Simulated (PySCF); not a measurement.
# AlH at other levels of theory

Starting from one script, swap the method and compare what comes out for AlH.

Computed with PySCF 2.14.0. Level: each script names its method and basis.

## (1) The system as given

AlH: 2 atoms, charge 0, spin multiplicity 1.

Bond lengths: Al1–H2 1.515 Å.

## (2) Base script

input.py reads:

```python
from pyscf import gto, dft

mol = gto.M(
    atom='Al 0 0 0; H 0 0 1.515',
    basis='6-311++g**',
    charge=0,
    spin=0,
    verbose=4,
)
mf = dft.RKS(mol, xc='tpssh')
mf.kernel()
mf.dip_moment()
print('orbital energies (hartree):', mf.mo_energy[..., max(0, mol.nelec[1]-3):mol.nelec[0]+3].round(4))
```

On the command line:

```
> OMP_NUM_THREADS=1 python input.py
```

Its log is not repeated here.

Base result: E(SCF) = -242.984570 Eh, 7 cycles, μ = 0.55 D.

The bond length is a typed value, not an optimised one.

## (3) CCSD(T) (RHF)

Variant 1 changes step after the SCF: none → ccsd(t); SCF type: RKS → RHF; functional: tpssh → none (Hartree–Fock); frozen orbitals: none → 5.

input.py: that of step 2 with these lines changed.

```diff
@@ -1,2 +1,2 @@
-from pyscf import gto, dft
+from pyscf import gto, scf, cc
 
@@ -9,4 +9,7 @@
 )
-mf = dft.RKS(mol, xc='tpssh')
+mf = scf.RHF(mol)
 mf.kernel()
+mycc = cc.CCSD(mf, frozen=5)
+mycc.kernel()
+mycc.ccsd_t()
 mf.dip_moment()
```

On the command line:

```
> OMP_NUM_THREADS=1 python input.py
```

The program printed, cut to the lines that bear on the results:

```text
[lines on the frontier levels of each cycle are left out]
PySCF version 2.14.0

[INPUT] verbose = 4
[INPUT] num. atoms = 2
[INPUT] num. electrons = 14
[INPUT] charge = 0
[INPUT] spin (= nelec alpha-beta = 2S) = 0
[INPUT] symmetry False subgroup None
[INPUT] Mole.unit = angstrom
[INPUT] Symbol           X                Y                Z      unit          X                Y                Z       unit  Magmom
[INPUT]  1 Al     0.000000000000   0.000000000000   0.000000000000 AA    0.000000000000   0.000000000000   0.000000000000 Bohr   0.0
[INPUT]  2 H      0.000000000000   0.000000000000   1.515000000000 AA    0.000000000000   0.000000000000   2.862935078716 Bohr   0.0

nuclear repulsion = 4.54079454914852
number of shells = 19
number of NR pGTOs = 58
number of NR cGTOs = 37
basis = 6-311++g**
ecp = {}

******** <class 'pyscf.scf.hf.RHF'> ********
method = RHF
initial guess = minao
damping factor = 0
level_shift factor = 0
DIIS = <class 'pyscf.scf.diis.CDIIS'>
diis_start_cycle = 1
diis_space = 8
diis_damp = 0
SCF conv_tol = 1e-09
SCF conv_tol_grad = None
SCF max_cycles = 50
direct_scf = True
direct_scf_tol = 1e-13
Set gradient conv threshold to 3.16228e-05
Initial guess from minao.
init E= -242.2580128781
cycle= 1 E= -242.443148696637  delta_E= -0.185  |g|= 0.127  |ddm|= 1.03
cycle= 2 E= -242.450856433413  delta_E= -0.00771  |g|= 0.0349  |ddm|= 0.29
cycle= 3 E= -242.4514307844  delta_E= -0.000574  |g|= 0.0106  |ddm|= 0.0803
cycle= 4 E= -242.451495997704  delta_E= -6.52e-05  |g|= 0.00188  |ddm|= 0.0321
cycle= 5 E= -242.451500549341  delta_E= -4.55e-06  |g|= 0.000392  |ddm|= 0.0102
cycle= 6 E= -242.451500813962  delta_E= -2.65e-07  |g|= 6.99e-05  |ddm|= 0.00276
cycle= 7 E= -242.451500821962  delta_E= -8e-09  |g|= 7.45e-06  |ddm|= 0.000634
cycle= 8 E= -242.451500822017  delta_E= -5.53e-11  |g|= 8.82e-07  |ddm|= 0.000109
Extra cycle  E= -242.451500822018  delta_E= -7.96e-13  |g|= 2.84e-07  |ddm|= 1.66e-05
converged SCF energy = -242.451500822018

******** <class 'pyscf.cc.ccsd.CCSD'> ********
CC2 = 0
CCSD nocc = 2, nmo = 32
frozen orbitals 5
max_cycle = 50
direct = 0
conv_tol = 1e-07
conv_tol_normt = 1e-05
diis_space = 6
diis_start_cycle = 0
diis_start_energy_diff = 1e+09
Init t2, MP2 energy = -242.503860084691  E_corr(MP2) -0.0523592626730479
Init E_corr(CCSD) = -0.0523592626731193
cycle = 1  E_corr(CCSD) = -0.0651232445117744  dE = -0.0127639818  norm(t1,t2) = 0.0497833
cycle = 2  E_corr(CCSD) = -0.0693608748186763  dE = -0.00423763031  norm(t1,t2) = 0.0237498
cycle = 3  E_corr(CCSD) = -0.072760167944998  dE = -0.00339929313  norm(t1,t2) = 0.0126683
cycle = 4  E_corr(CCSD) = -0.0725807808378013  dE = 0.000179387107  norm(t1,t2) = 0.0019974
cycle = 5  E_corr(CCSD) = -0.0725876525444126  dE = -6.87170661e-06  norm(t1,t2) = 0.000429355
cycle = 6  E_corr(CCSD) = -0.0725840860807616  dE = 3.56646365e-06  norm(t1,t2) = 0.000145211
cycle = 7  E_corr(CCSD) = -0.0725804693405447  dE = 3.61674022e-06  norm(t1,t2) = 4.67188e-05
cycle = 8  E_corr(CCSD) = -0.0725817355515978  dE = -1.26621105e-06  norm(t1,t2) = 1.34961e-05
cycle = 9  E_corr(CCSD) = -0.0725817790557783  dE = -4.35041806e-08  norm(t1,t2) = 2.99527e-06
CCSD converged
E(CCSD) = -242.5240826010734  E_corr = -0.07258177905577833
CCSD(T) correction = -0.000926822198423204
Dipole moment(X, Y, Z, Debye): -0.00000, -0.00000,  0.68887
orbital energies (hartree): [-3.2019 -0.5192 -0.2839  0.0187  0.0187  0.0649]
```

Run time: 0.68 s. Hardware: 1 thread of Arm Neoverse V2, shared host.

This run: E(SCF) = -242.451501 Eh, 8 cycles, E(CCSD) − E(SCF) = -0.07258 Eh, (T) = -0.00093 Eh, μ = 0.69 D (of the SCF density).

## (4) Population analysis

Variant 2 changes step after the SCF: none → analyze.

input.py: that of step 2 with these lines changed.

```diff
@@ -11,3 +11,3 @@
 mf.kernel()
-mf.dip_moment()
+mf.analyze()
 print('orbital energies (hartree):', mf.mo_energy[..., max(0, mol.nelec[1]-3):mol.nelec[0]+3].round(4))
```

On the command line:

```
> OMP_NUM_THREADS=1 python input.py
```

The program printed:

```text
[... 20 set-up lines left out, the same as in an earlier log ...]
******** <class 'pyscf.dft.rks.RKS'> ********
method = RKS
[... 12 set-up lines left out, the same as in an earlier log ...]
XC library pyscf.dft.libxc version 7.0.0
    S. Lehtola, C. Steigemann, M. J.T. Oliveira, and M. A.L. Marques.,  SoftwareX 7, 1–5 (2018)
XC functionals = tpssh
    V. N. Staroverov, G. E. Scuseria, J. Tao, and J. P. Perdew.,  J. Chem. Phys. 119, 12129 (2003)
radial grids:
    Treutler-Ahlrichs [JCP 102, 346 (1995); DOI:10.1063/1.469408] (M4) radial grids
[... 1 set-up line left out, the same as in an earlier log ...]
becke partition: Becke, JCP 88, 2547 (1988); DOI:10.1063/1.454033
pruning grids: <function nwchem_prune>
grids dens level: 3
symmetrized grids: False
atomic radii adjust function: <function treutler_atomic_radii_adjust>
small_rho_cutoff = 0
[... 2 set-up lines left out, the same as in an earlier log ...]
tot grids = 28992
init E= -242.884705706126
  HOMO = -0.197454737220005  LUMO = -0.0853804228700461  gap/eV = 3.04970
cycle= 1 E= -242.976729732711  delta_E= -0.092  |g|= 0.162  |ddm|= 1.02
  HOMO = -0.189399884141768  LUMO = -0.0798994183059105  gap/eV = 2.97966
cycle= 2 E= -242.982425489338  delta_E= -0.0057  |g|= 0.0803  |ddm|= 0.364
  HOMO = -0.192800908964697  LUMO = -0.0777672217045397  gap/eV = 3.13023
cycle= 3 E= -242.984550469292  delta_E= -0.00212  |g|= 0.00955  |ddm|= 0.173
  HOMO = -0.194549124618606  LUMO = -0.0784887798940845  gap/eV = 3.15816
cycle= 4 E= -242.984570045843  delta_E= -1.96e-05  |g|= 0.00103  |ddm|= 0.0236
  HOMO = -0.194425476350323  LUMO = -0.0784334816843515  gap/eV = 3.15630
cycle= 5 E= -242.984570411761  delta_E= -3.66e-07  |g|= 0.00021  |ddm|= 0.00269
  HOMO = -0.194397891733581  LUMO = -0.0784160060532005  gap/eV = 3.15603
cycle= 6 E= -242.984570435607  delta_E= -2.38e-08  |g|= 1.66e-05  |ddm|= 0.000771
  HOMO = -0.194394708125745  LUMO = -0.0784132704365132  gap/eV = 3.15602
cycle= 7 E= -242.984570435675  delta_E= -6.83e-11  |g|= 1.73e-06  |ddm|= 3.21e-05
  HOMO = -0.194395501788834  LUMO = -0.0784139620354222  gap/eV = 3.15602
Extra cycle  E= -242.984570435676  delta_E= -9.66e-13  |g|= 1.15e-06  |ddm|= 5.67e-06
converged SCF energy = -242.984570435676
**** SCF Summaries ****
Total Energy =                        -242.984570435676005
Nuclear Repulsion Energy =               4.540794549148515
One-electron Energy =                 -346.546679005336841
Two-electron Energy =                   99.021314020512321
Two-electron Coulomb Energy =          118.018741162994175
DFT Exchange-Correlation Energy =      -18.997427142481854
HOMO-LUMO gap [eV] =                     3.156018449424057
**** MO energy ****
MO #1   energy= -55.9044161673482  occ= 2
MO #2   energy= -4.07730202094075  occ= 2
MO #3   energy= -2.62360138800618  occ= 2
MO #4   energy= -2.62360138800588  occ= 2
MO #5   energy= -2.61448620416692  occ= 2
MO #6   energy= -0.368823201699797 occ= 2
MO #7   energy= -0.194395501788834 occ= 2
MO #8   energy= -0.0784139620354222 occ= 0
MO #9   energy= -0.078413962035385 occ= 0
MO #10  energy= 0.0211128394474911 occ= 0
MO #11  energy= 0.0308385683474709 occ= 0
MO #12  energy= 0.0494316756036583 occ= 0
MO #13  energy= 0.0494316756039513 occ= 0
MO #14  energy= 0.0513110193988574 occ= 0
MO #15  energy= 0.129478780237826  occ= 0
MO #16  energy= 0.215529332340265  occ= 0
MO #17  energy= 0.217201284041267  occ= 0
MO #18  energy= 0.217201284041364  occ= 0
MO #19  energy= 0.311688381590731  occ= 0
MO #20  energy= 0.453006819318611  occ= 0
MO #21  energy= 0.453006819318616  occ= 0
MO #22  energy= 0.465430458757683  occ= 0
MO #23  energy= 0.465430844529995  occ= 0
MO #24  energy= 0.479283516213619  occ= 0
MO #25  energy= 0.73134031848696   occ= 0
MO #26  energy= 0.78454756098722   occ= 0
MO #27  energy= 0.78692113047233   occ= 0
MO #28  energy= 0.786921130472566  occ= 0
MO #29  energy= 1.50566845368633   occ= 0
MO #30  energy= 1.50566845368634   occ= 0
MO #31  energy= 2.05307469824358   occ= 0
MO #32  energy= 2.75631526416535   occ= 0
MO #33  energy= 4.1534286412471    occ= 0
MO #34  energy= 7.95667972467739   occ= 0
MO #35  energy= 7.95667972467764   occ= 0
MO #36  energy= 8.11776465079444   occ= 0
MO #37  energy= 120.366156714941   occ= 0
 ** Mulliken pop on meta-lowdin orthogonal AOs  **
 ** Mulliken pop  **
pop of  0 Al 1s           1.99997
pop of  0 Al 2s           1.99973
pop of  0 Al 3s           1.77933
pop of  0 Al 4s           0.01198
pop of  0 Al 5s           0.00024
pop of  0 Al 6s           0.00004
pop of  0 Al 7s           0.00011
pop of  0 Al 2px          1.99976
pop of  0 Al 2py          1.99976
pop of  0 Al 2pz          1.99987
pop of  0 Al 3px          0.00012
pop of  0 Al 3py          0.00012
pop of  0 Al 3pz          0.99431
pop of  0 Al 4px          0.00006
pop of  0 Al 4py          0.00006
pop of  0 Al 4pz          0.00614
pop of  0 Al 5px          0.00002
pop of  0 Al 5py          0.00002
pop of  0 Al 5pz          0.00058
pop of  0 Al 6px          0.00004
pop of  0 Al 6py          0.00004
pop of  0 Al 6pz          0.00039
pop of  0 Al 7px          0.00000
pop of  0 Al 7py          0.00000
pop of  0 Al 7pz          0.00022
pop of  0 Al 3dxy         0.00000
pop of  0 Al 3dyz         0.00000
pop of  0 Al 3dz^2        0.00856
pop of  0 Al 3dxz         0.00000
pop of  0 Al 3dx2-y2      0.00000
pop of  1 H 1s            1.18575
pop of  1 H 2s            0.00188
pop of  1 H 3s            0.00666
pop of  1 H 4s            0.00031
pop of  1 H 2px           0.00000
pop of  1 H 2py           0.00000
pop of  1 H 2pz           0.00393
 ** Mulliken atomic charges  **
charge of    0Al =      0.19854
charge of    1H =     -0.19854
Dipole moment(X, Y, Z, Debye): -0.00000,  0.00000,  0.55300
orbital energies (hartree): [-2.6145 -0.3688 -0.1944 -0.0784 -0.0784  0.0211]
```

Run time: 1.4 s. Hardware: 1 thread of Arm Neoverse V2, shared host.

Outcome: E(SCF) = -242.984570 Eh (no change), 7 cycles, μ = 0.55 D.

## (5) X3lyp

Variant 3 changes functional: tpssh → x3lyp.

input.py: that of step 2 with these lines changed.

```diff
@@ -9,3 +9,3 @@
 )
-mf = dft.RKS(mol, xc='tpssh')
+mf = dft.RKS(mol, xc='x3lyp')
 mf.kernel()
```

On the command line:

```
> OMP_NUM_THREADS=1 python input.py
```

The program printed, cut to the lines that bear on the results:

```text
[lines on the frontier levels of each cycle are left out]
[... 36 set-up lines left out, the same as in an earlier log ...]
XC functionals = x3lyp
    X. Xu and W. A. Goddard.,  Proc. Natl. Acad. Sci. U. S. A. 101, 2673 (2004)
[... 12 set-up lines left out, the same as in an earlier log ...]
init E= -242.851998381364
cycle= 1 E= -242.951397316991  delta_E= -0.0994  |g|= 0.15  |ddm|= 0.981
cycle= 2 E= -242.956770533297  delta_E= -0.00537  |g|= 0.0726  |ddm|= 0.322
cycle= 3 E= -242.958340717857  delta_E= -0.00157  |g|= 0.00735  |ddm|= 0.138
cycle= 4 E= -242.958347491477  delta_E= -6.77e-06  |g|= 0.00098  |ddm|= 0.0103
cycle= 5 E= -242.958347886803  delta_E= -3.95e-07  |g|= 0.000161  |ddm|= 0.0027
cycle= 6 E= -242.958347898059  delta_E= -1.13e-08  |g|= 1.21e-05  |ddm|= 0.000539
cycle= 7 E= -242.95834789809  delta_E= -3.17e-11  |g|= 7.78e-07  |ddm|= 4.78e-05
Extra cycle  E= -242.958347898091  delta_E= -5.68e-13  |g|= 4.72e-07  |ddm|= 5.17e-06
converged SCF energy = -242.958347898091
Dipole moment(X, Y, Z, Debye):  0.00000,  0.00000,  0.37480
orbital energies (hartree): [-2.6857 -0.3844 -0.2051 -0.0689 -0.0689  0.0195]
```

Wall time 0.91 s (1 thread of Arm Neoverse V2, shared host).

This run: E(SCF) = -242.958348 Eh, 7 cycles, μ = 0.37 D.

## (6) Polarisability

Variant 4 changes step after the SCF: none → polarizability.

input.py: that of step 2 with these lines changed.

```diff
@@ -1,2 +1,3 @@
 from pyscf import gto, dft
+from pyscf.prop.polarizability import rhf as pol
 
@@ -11,2 +12,4 @@
 mf.kernel()
+print('polarizability (a.u.)')
+print(pol.Polarizability(mf).polarizability().round(4))
 mf.dip_moment()
```

On the command line:

```
> OMP_NUM_THREADS=1 python input.py
```

The program printed, cut to the lines that bear on the results:

```text
[lines on the frontier levels of each cycle are left out]
[... 50 set-up lines left out, the same as in an earlier log ...]
init E= -242.884705706126
cycle= 1 E= -242.976729732711  delta_E= -0.092  |g|= 0.162  |ddm|= 1.02
cycle= 2 E= -242.982425489338  delta_E= -0.0057  |g|= 0.0803  |ddm|= 0.364
cycle= 3 E= -242.984550469292  delta_E= -0.00212  |g|= 0.00955  |ddm|= 0.173
cycle= 4 E= -242.984570045843  delta_E= -1.96e-05  |g|= 0.00103  |ddm|= 0.0236
cycle= 5 E= -242.984570411761  delta_E= -3.66e-07  |g|= 0.00021  |ddm|= 0.00269
cycle= 6 E= -242.984570435607  delta_E= -2.38e-08  |g|= 1.66e-05  |ddm|= 0.000771
cycle= 7 E= -242.984570435675  delta_E= -6.83e-11  |g|= 1.73e-06  |ddm|= 3.21e-05
Extra cycle  E= -242.984570435676  delta_E= -9.66e-13  |g|= 1.15e-06  |ddm|= 5.67e-06
converged SCF energy = -242.984570435676
polarizability (a.u.)
Isotropic polarizability 42.7526624217
Polarizability anisotropy 7.7949359562
[[40.1544 -0.      0.    ]
 [-0.     40.1544 -0.    ]
 [ 0.     -0.     47.9493]]
Dipole moment(X, Y, Z, Debye): -0.00000,  0.00000,  0.55300
orbital energies (hartree): [-2.6145 -0.3688 -0.1944 -0.0784 -0.0784  0.0211]
```

Wall time 3.6 s (1 thread of Arm Neoverse V2, shared host).

Result: E(SCF) = -242.984570 Eh (no change), 7 cycles, μ = 0.55 D, α(xx, yy, zz) = 40.2, 40.2, 47.9 bohr³.

## (7) Side by side

| run | E(SCF) (hartree) | from base (eV) | cycles | gap (eV) | SCF dipole (D) | after the SCF |
| --- | --- | --- | --- | --- | --- | --- |
| base | -242.984570 | 0 | 7 | 3.16 | 0.55 | n/a |
| CCSD(T) (RHF) | -242.451501 | not comparable | 8 | 8.23 | 0.69 | CCSD(T) correlation -2.000 eV, core frozen |
| population analysis | -242.984570 | 0.0000 | 7 | 3.16 | 0.55 | n/a |
| x3lyp | -242.958348 | not comparable | 7 | 3.71 | 0.37 | n/a |
| polarisability | -242.984570 | 0.0000 | 7 | 3.16 | 0.55 | n/a |

Wall time on 1 thread of Arm Neoverse V2, shared host, start-up included: base 1.3 s; CCSD(T) (RHF) 0.68 s; population analysis 1.4 s; x3lyp 0.91 s; polarisability 3.6 s.

What this shows: The gap between the frontier levels is 3.2 eV with tpssh (10 % exact exchange) and 3.7 eV with x3lyp (22 %). Total energies of different functionals can't be compared with each other; differences within one functional can.
